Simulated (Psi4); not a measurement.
# NO2 (nitrogen dioxide) at UCAM-B3LYP/cc-pVTZ, part 2 of 2

Psi4 1.11. The steps go on from the part before.

**3. The distorted shape at the same level**

File input.json:

```json
{
 "schema_name": "qcschema_input",
 "schema_version": 1,
 "molecule": {
  "schema_name": "qcschema_molecule",
  "schema_version": 2,
  "symbols": ["O", "N", "O"],
  "geometry": [0.21433463, -2.66882808, -0.16387705, -0.68371992, -0.64100077, -0.44074082, 0.10523885, 2.06225812, 0.27452051],
  "molecular_charge": 0,
  "molecular_multiplicity": 2,
  "fix_symmetry": "c1"
 },
 "driver": "gradient",
 "model": {
  "method": "cam-b3lyp",
  "basis": "cc-pVTZ"
 },
 "keywords": {
  "reference": "uks",
  "puream": true,
  "e_convergence": 1e-09,
  "d_convergence": 1e-08,
  "scf_type": "pk",
  "dft_radial_points": 99,
  "dft_spherical_points": 590,
  "maxiter": 100,
  "scf_properties": ["MAYER_INDICES", "DIPOLE", "LOWDIN_CHARGES"]
 }
}
```

Launch:

```sh
$ psi4 --qcschema input.json -n 1 --memory 2200MB
```

stdout:

```text
Psi4 1.11 release

gradient() will perform analytic gradient computation.

   => Loading Basis Set <=

    Name: CC-PVTZ
    Role: ORBITAL
    Keyword: BASIS

         ---------------------------------------------------------
                                   SCF
                              UKS Reference
                        1 Threads,   2098 MiB Core
         ---------------------------------------------------------

  ==> Geometry <==

    Molecular point group: c1
    Full point group: Cs

    Geometry (in Bohr), charge = 0, multiplicity = 2:

       Center              X                  Y                   Z               Mass
    ------------   -----------------  -----------------  -----------------  -----------------
         O            0.240621988413    -2.272356468360     0.000000000000    15.994914619570
         N           -0.680280689611    -0.235894492604     0.000000000000    14.003074004430
         O            0.354943606464     2.478875109800    -0.000000000000    15.994914619570

  Running in c1 symmetry.

  Rotational constants: A =      6.62329  B =      0.33079  C =      0.31505 [cm^-1]
  Rotational constants: A = 198561.35728  B =   9916.75919  C =   9445.04487 [MHz]
  Nuclear repulsion =   57.796282827446461

  Charge       = 0
  Multiplicity = 2
  Electrons    = 23
  Nalpha       = 12
  Nbeta        = 11

  ==> Algorithm <==

  SCF Algorithm Type is PK.
  DIIS enabled.
  MOM disabled.
  Fractional occupation disabled.
  Guess Type is SAD.
  Energy threshold   = 1.00e-09
  Density threshold  = 1.00e-08
  Integral threshold = 1.00e-12

  ==> Primary Basis <==

  Basis Set: CC-PVTZ
    Blend: CC-PVTZ
    Number of shells: 30
    Number of basis functions: 90
    Number of Cartesian functions: 105
    Spherical Harmonics?: true
    Max angular momentum: 3

  ==> DFT Potential <==

   => LibXC <=

    Version 7.1.2

   => Composite Functional: CAM-B3LYP <=

    CAM-B3LYP Hyb-GGA Exchange-Correlation Functional

    Deriv               =              1
    GGA                 =           TRUE
    Meta                =          FALSE

    Exchange Hybrid     =           TRUE
    MP2 Hybrid          =          FALSE

   => Exchange Functionals <=

    0.3500         Becke 88 [omega = 0.3300]
    0.4600   Short-range recipe for B88 functional - erf [omega = 0.3300]

   => Exact (HF) Exchange <=

    0.4600            HF,LR [omega = 0.3300]
    0.1900               HF

   => Correlation Functionals <=

    0.1900   Vosko, Wilk & Nusair (VWN5)
    0.8100   Lee, Yang & Parr

   => LibXC Density Thresholds  <==

    XC_HYB_GGA_XC_CAM_B3LYP:  1.00E-14

   => Molecular Quadrature <=

    Radial Scheme          =       TREUTLER
    Pruning Scheme         =           NONE
    Nuclear Scheme         =       TREUTLER

    Blocking Scheme        =         OCTREE
    BS radius alpha        =              1
    Pruning alpha          =              1
    Radial Points          =             99
    Spherical Points       =            590
    Total Points           =         165932
    Total Blocks           =           1316
    Max Points             =            256
    Max Functions          =             90
    Weights Tolerance      =       1.00E-15

  ==> Integral Setup <==

  Using in-core PK algorithm.
   Calculation information:
      Number of atoms:                   3
      Number of AO shells:              30
      Number of primitives:             78
      Number of atomic orbitals:       105
      Number of basis functions:        90

      Integral cutoff                 1.00e-12
      Number of threads:                 1

  Performing in-core PK
  Using 25159680 doubles for integral storage.
  We computed 107695 shell quartets total.
  Whereas there are 108345 unique shell quartets.

  Computing range-separated integrals for PK
  We computed 107695 wK shell quartets total.
  Whereas there are 108345 wK unique shell quartets.

  ==> DiskJK: Disk-Based J/K Matrices <==

    J tasked:                  Yes
    K tasked:                  Yes
    wK tasked:                 Yes
    Omega:               3.300E-01
    Memory [MiB]:             1194
    Schwarz Cutoff:          1E-12

  Cached 100.0% of DFT collocation blocks in 0.370 [GiB].

  Minimum eigenvalue in the overlap matrix is 2.8245246181E-03.
  Reciprocal condition number of the overlap matrix is 6.9204463389E-04.
    Using symmetric orthogonalization.

  ==> Pre-Iterations <==

  SCF Guess: Superposition of Atomic Densities via on-the-fly atomic UHF (no occupation information).

   -------------------------
    Irrep   Nso     Nmo
   -------------------------
     A         90      90
   -------------------------
    Total      90      90
   -------------------------

  ==> Iterations <==

                        Total Energy        Delta E     RMS |[F,P]|

   @UKS iter SAD:  -204.19913869540954   -2.04199e+02   0.00000e+00
   @UKS iter   1:  -204.84008681976903   -6.40948e-01   7.34536e-03 ADIIS/DIIS
   @UKS iter   2:  -203.12019818625305    1.71989e+00   2.30544e-02 ADIIS/DIIS
   @UKS iter   3:  -204.97085966108452   -1.85066e+00   4.01870e-03 ADIIS/DIIS
   @UKS iter   4:  -204.99739133068209   -2.65317e-02   2.51737e-03 ADIIS/DIIS
   @UKS iter   5:  -205.01535802835124   -1.79667e-02   3.52649e-04 ADIIS/DIIS
   @UKS iter   6:  -205.01638093015220   -1.02290e-03   1.84267e-04 ADIIS/DIIS
   @UKS iter   7:  -205.01696898669169   -5.88057e-04   8.55976e-05 DIIS
   @UKS iter   8:  -205.01730680990482   -3.37823e-04   6.50254e-05 DIIS
   @UKS iter   9:  -205.01753606598939   -2.29256e-04   6.56371e-05 DIIS
   @UKS iter  10:  -205.01769657086896   -1.60505e-04   3.65956e-05 DIIS
   @UKS iter  11:  -205.01776777670864   -7.12058e-05   1.33891e-05 DIIS
   @UKS iter  12:  -205.01778272485706   -1.49481e-05   7.20987e-06 DIIS
   @UKS iter  13:  -205.01778622768870   -3.50283e-06   2.40158e-06 DIIS
   @UKS iter  14:  -205.01778644457266   -2.16884e-07   8.90555e-07 DIIS
   @UKS iter  15:  -205.01778646772902   -2.31564e-08   4.66801e-07 DIIS
   @UKS iter  16:  -205.01778647729634   -9.56732e-09   2.28266e-07 DIIS
   @UKS iter  17:  -205.01778648022128   -2.92493e-09   1.39135e-07 DIIS
   @UKS iter  18:  -205.01778648147376   -1.25249e-09   8.16976e-08 DIIS
   @UKS iter  19:  -205.01778648174266   -2.68898e-10   3.42499e-08 DIIS
   @UKS iter  20:  -205.01778648179345   -5.07896e-11   1.86149e-08 DIIS
   @UKS iter  21:  -205.01778648180735   -1.38982e-11   6.93377e-09 DIIS
  Energy and wave function converged.

  ==> Post-Iterations <==

   Electrons on quadrature grid:
      Nalpha   =   12.0000000358 ; deviation = 3.576e-08
      Nbeta    =   11.0000000330 ; deviation = 3.302e-08
      Ntotal   =   23.0000000688 ; deviation = 6.878e-08

   @Spin Contamination Metric:   2.439598121E-02
   @S^2 Expected:                7.500000000E-01
   @S^2 Observed:                7.743959812E-01
   @S   Expected:                5.000000000E-01
   @S   Observed:                5.000000000E-01

    Orbital Energies [Eh]
    ---------------------

    Alpha Occupied:

       1A    -19.371669     2A    -19.301057     3A    -14.651587
       4A     -1.353143     5A     -1.092258     6A     -0.793951
       7A     -0.642709     8A     -0.631177     9A     -0.618822
      10A     -0.441748    11A     -0.423067    12A     -0.390126

    Alpha Virtual:

      13A     -0.088833    14A      0.030348    15A      0.286517
      16A      0.449761    17A      0.457502    18A      0.490427
      19A      0.503003    20A      0.571928    21A      0.607643
      22A      0.634731    23A      0.677166    24A      0.701288
      25A      0.717643    26A      0.962101    27A      0.971203
      28A      1.093881    29A      1.231372    30A      1.280399
      31A      1.383771    32A      1.447393    33A      1.484251
      34A      1.534382    35A      1.552189    36A      1.672499
      37A      1.859297    38A      1.995464    39A      2.080767
      40A      2.119538    41A      2.205054    42A      2.292216
      43A      2.834174    44A      2.896922    45A      3.156303
      46A      3.561662    47A      3.581733    48A      3.581776
      49A      3.629180    50A      3.708559    51A      3.785749
      52A      3.805790    53A      3.922116    54A      3.950874
      55A      4.090290    56A      4.125312    57A      4.252106
      58A      4.423336    59A      4.429160    60A      4.533908
      61A      4.685472    62A      4.732570    63A      4.943442
      64A      5.093965    65A      5.096717    66A      5.161206
      67A      5.163304    68A      5.194398    69A      5.230075
      70A      5.339978    71A      5.426787    72A      5.559457
      73A      5.726800    74A      5.968209    75A      6.178594
      76A      6.196794    77A      6.213314    78A      6.223987
      79A      6.247833    80A      6.344984    81A      6.384935
      82A      6.568139    83A      6.592625    84A      6.824777
      85A      6.881139    86A      7.008617    87A      7.170443
      88A      7.643694    89A      8.445109    90A     12.747160

    Beta Occupied:

       1A    -19.366874     2A    -19.283701     3A    -14.644843
       4A     -1.342621     5A     -1.051433     6A     -0.767224
       7A     -0.615706     8A     -0.613434     9A     -0.594657
      10A     -0.403403    11A     -0.387226

    Beta Virtual:

      12A     -0.119292    13A     -0.080080    14A      0.061153
      15A      0.298196    16A      0.460521    17A      0.464793
      18A      0.502270    19A      0.508721    20A      0.579202
      21A      0.625099    22A      0.637354    23A      0.699574
      24A      0.708159    25A      0.726148    26A      0.971824
      27A      0.984199    28A      1.097890    29A      1.249399
      30A      1.289411    31A      1.398431    32A      1.467609
      33A      1.490652    34A      1.544471    35A      1.578376
      36A      1.687791    37A      1.865708    38A      2.018484
      39A      2.097629    40A      2.127834    41A      2.217211
      42A      2.310376    43A      2.840299    44A      2.924926
      45A      3.166707    46A      3.571343    47A      3.589497
      48A      3.619553    49A      3.635902    50A      3.742413
      51A      3.803597    52A      3.829218    53A      3.929463
      54A      3.960966    55A      4.097820    56A      4.144328
      57A      4.261721    58A      4.448487    59A      4.452665
      60A      4.556279    61A      4.699173    62A      4.737123
      63A      4.961454    64A      5.102973    65A      5.105609
      66A      5.193909    67A      5.194388    68A      5.225961
      69A      5.256419    70A      5.349549    71A      5.437723
      72A      5.602263    73A      5.744351    74A      5.989930
      75A      6.196374    76A      6.216087    77A      6.230180
      78A      6.262651    79A      6.285227    80A      6.388796
      81A      6.395768    82A      6.597481    83A      6.607136
      84A      6.857794    85A      6.882621    86A      7.023727
      87A      7.186122    88A      7.665043    89A      8.471345
      90A     12.755146

    Final Occupation by Irrep:
              A
    DOCC [    11 ]
    SOCC [     1 ]
    NA   [    12 ]
    NB   [    11 ]

  @UKS Final Energy:  -205.01778648180735

   => Energetics <=

    Nuclear Repulsion Energy =             57.7962828274464613
    One-Electron Energy =                -394.7801611832605886
    Two-Electron Energy =                 149.5105928484249489
    DFT Exchange-Correlation Energy =     -17.5445009744181775
    Empirical Dispersion Energy =           0.0000000000000000
    VV10 Nonlocal Energy =                  0.0000000000000000
    Total Energy =                       -205.0177864818073488

  UHF NO Occupations:
  HONO-2 :   10  A 1.9983311
  HONO-1 :   11  A 1.9900826
  HONO-0 :   12  A 1.0000000
  LUNO+0 :   13  A 0.0099174
  LUNO+1 :   14  A 0.0016689
  LUNO+2 :   15  A 0.0003054
  LUNO+3 :   16  A 0.0002456

Computation Completed

Properties will be evaluated at   0.000000,   0.000000,   0.000000 [a0]

Properties computed using the SCF density matrix

 Multipole Moments:

 ------------------------------------------------------------------------------------
     Multipole            Electronic (a.u.)      Nuclear  (a.u.)        Total (a.u.)
 ------------------------------------------------------------------------------------

 L = 1.  Multiply by 2.5417464519 to convert [e a0] to [Debye]
 Dipole X            :         -0.0840176            0.0025599           -0.0814577
 Dipole Y            :         -0.5071116            0.0008877           -0.5062240
 Dipole Z            :         -0.0000000           -0.0000000           -0.0000000
 Magnitude           :                                                    0.5127359

 ------------------------------------------------------------------------------------
  Lowdin Charges: (a.u.)
   Center  Symbol    Alpha    Beta     Spin     Total
       1     O     3.99332  3.85730  0.13602  0.14937
       2     N     3.64398  3.36921  0.27477 -0.01319
       3     O     4.36270  3.77349  0.58921 -0.13619

  Total alpha = 12.00000, Total beta = 11.00000, Total charge = -0.00000

  Mayer Bond Indices:

  Total Bond Index:
  Irrep: 1 Size: 3 x 3

                 1                   2                   3

    1     0.00000000000000     2.05279552739282     0.30331238379258
    2     2.05279552739282     0.00000000000000     1.32238677503366
    3     0.30331238379258     1.32238677503366     0.00000000000000

  Alpha Contribution:
  Irrep: 1 Size: 3 x 3

                 1                   2                   3

    1     0.00000000000000     0.94954910802021     0.11890693561975
    2     0.94954910802021     0.00000000000000     0.58661691176477
    3     0.11890693561975     0.58661691176477     0.00000000000000

  Beta Contribution:
  Irrep: 1 Size: 3 x 3

                 1                   2                   3

    1     0.00000000000000     1.10324641937261     0.18440544817283
    2     1.10324641937261     0.00000000000000     0.73576986326889
    3     0.18440544817283     0.73576986326889     0.00000000000000

  Atomic Valences:

 #  #
 Irrep: 1
      1:    2.356107911185399
      2:    3.375182302426480
      3:    1.625699158826245

	total time  =         28 seconds =       0.47 minutes

         ------------------------------------------------------------
                                   SCF GRAD
         ------------------------------------------------------------

  ==> Geometry <==

    Molecular point group: c1
    Full point group: Cs

    Geometry (in Bohr), charge = 0, multiplicity = 2:

       Center              X                  Y                   Z               Mass
    ------------   -----------------  -----------------  -----------------  -----------------
         O            0.240621988413    -2.272356468360     0.000000000000    15.994914619570
         N           -0.680280689611    -0.235894492604     0.000000000000    14.003074004430
         O            0.354943606464     2.478875109800    -0.000000000000    15.994914619570

  Nuclear repulsion =   57.796282827446461

  ==> Basis Set <==

  Basis Set: CC-PVTZ
    Blend: CC-PVTZ
    Number of shells: 30
    Number of basis functions: 90
    Number of Cartesian functions: 105
    Spherical Harmonics?: true
    Max angular momentum: 3

  ==> DirectJKGrad: Integral-Direct SCF Gradients <==

    Gradient:                    1
    J tasked:                  Yes
    K tasked:                  Yes
    wK tasked:                 Yes
    Omega:               3.300E-01
    Integrals threads:           1
    Schwarz Cutoff:          1E-12

  ==> DFT Potential <==

   => LibXC <=

    Version 7.1.2

   => Composite Functional: CAM-B3LYP <=

    CAM-B3LYP Hyb-GGA Exchange-Correlation Functional

    Deriv               =              1
    GGA                 =           TRUE
    Meta                =          FALSE

    Exchange Hybrid     =           TRUE
    MP2 Hybrid          =          FALSE

   => Exchange Functionals <=

    0.3500         Becke 88 [omega = 0.3300]
    0.4600   Short-range recipe for B88 functional - erf [omega = 0.3300]

   => Exact (HF) Exchange <=

    0.4600            HF,LR [omega = 0.3300]
    0.1900               HF

   => Correlation Functionals <=

    0.1900   Vosko, Wilk & Nusair (VWN5)
    0.8100   Lee, Yang & Parr

   => LibXC Density Thresholds  <==

    XC_HYB_GGA_XC_CAM_B3LYP:  1.00E-14

   => Molecular Quadrature <=

    Radial Scheme          =       TREUTLER
    Pruning Scheme         =           NONE
    Nuclear Scheme         =       TREUTLER

    Blocking Scheme        =         OCTREE
    BS radius alpha        =              1
    Pruning alpha          =              1
    Radial Points          =             99
    Spherical Points       =            590
    Total Points           =         165932
    Total Blocks           =           1316
    Max Points             =            256
    Max Functions          =             90
    Weights Tolerance      =       1.00E-15

  -Total Gradient:
     Atom            X                  Y                   Z
    ------   -----------------  -----------------  -----------------
       1        0.018471401977    -0.086724144160     0.000000000000
       2       -0.043460609601    -0.019624970519     0.000000000000
       3        0.024987848214     0.106348623649    -0.000000000000

	total time  =         13 seconds =       0.22 minutes

    Psi4 run time: 0:00:40.57
```

The result, in JSON:

```text
{
 "driver": "gradient",
 "model": {
  "method": "cam-b3lyp",
  "basis": "cc-pVTZ"
 },
 "success": true,
 "return_result": [0.018471401976617285, -0.0867241441602819, 1.5090517753555776e-14, -0.04346060960110246, -0.019624970518895113, 3.7835565883769256e-14, 0.02498784821352821, 0.10634862364878096, -3.5471722643878234e-14],
 "properties": {
  "calcinfo_nbasis": 90,
  "calcinfo_nmo": 90,
  "calcinfo_nalpha": 12,
  "calcinfo_nbeta": 11,
  "calcinfo_natom": 3,
  "nuclear_repulsion_energy": 57.79628282744646,
  "return_energy": -205.01778648180735,
  "return_gradient": [0.018471401976617285, -0.0867241441602819, 1.5090517753555776e-14, -0.04346060960110246, -0.019624970518895113, 3.7835565883769256e-14, 0.02498784821352821, 0.10634862364878096, -3.5471722643878234e-14],
  "scf_one_electron_energy": -394.7801611832606,
  "scf_two_electron_energy": 149.51059284842495,
  "scf_xc_energy": -17.544500974418177,
  "scf_dipole_moment": [-0.0814576882152379, -0.5062239592531343, -5.1424663121452504e-15],
  "scf_total_energy": -205.01778648180735,
  "scf_total_gradient": [0.018471401976617285, -0.0867241441602819, 1.5090517753555776e-14, -0.04346060960110246, -0.019624970518895113, 3.7835565883769256e-14, 0.02498784821352821, 0.10634862364878096, -3.5471722643878234e-14],
  "scf_iterations": 21
 }
}
```

Wall time 42 s (1 thread of Intel Xeon Platinum 8259CL at 2.50GHz (Skylake/Cascade Lake), shared host); peak memory 0.8 GiB.

**4. Outcome**

This closing draws on all 2 parts.

At UCAM-B3LYP/cc-pVTZ:

| quantity | value |
| --- | --- |
| first shape: total energy | -205.08619 Eh |
| first shape: dipole moment | 0.37 D |
| first shape: HOMO energy (highest over α and β) | -9.70 eV |
| first shape: LUMO energy (lowest over α and β) | -2.37 eV |
| first shape: ⟨S²⟩ | 0.754 |
| first shape: largest force on an atom | 0.123 eV/Å |
| distorted shape: total energy | -205.01779 Eh |
| distorted shape: dipole moment | 1.30 D |
| distorted shape: HOMO energy (highest over α and β) | -10.54 eV |
| distorted shape: LUMO energy (lowest over α and β) | -3.25 eV |
| distorted shape: ⟨S²⟩ | 0.774 |
| distorted shape: largest force on an atom | 5.618 eV/Å |
| energy change with the N2–O3 bond stretched from 1.183 to 1.538 Å | 1.861 eV |

With the N2–O3 bond stretched from 1.183 to 1.538 Å the energy rises by 1.86 eV (43 kcal/mol). The first shape isn't relaxed at this level, so the change isn't measured from a minimum. The measured dipole moment is 0.32 D (NIST CCCBDB); the computed value is 0.05 D (17 %) too high.
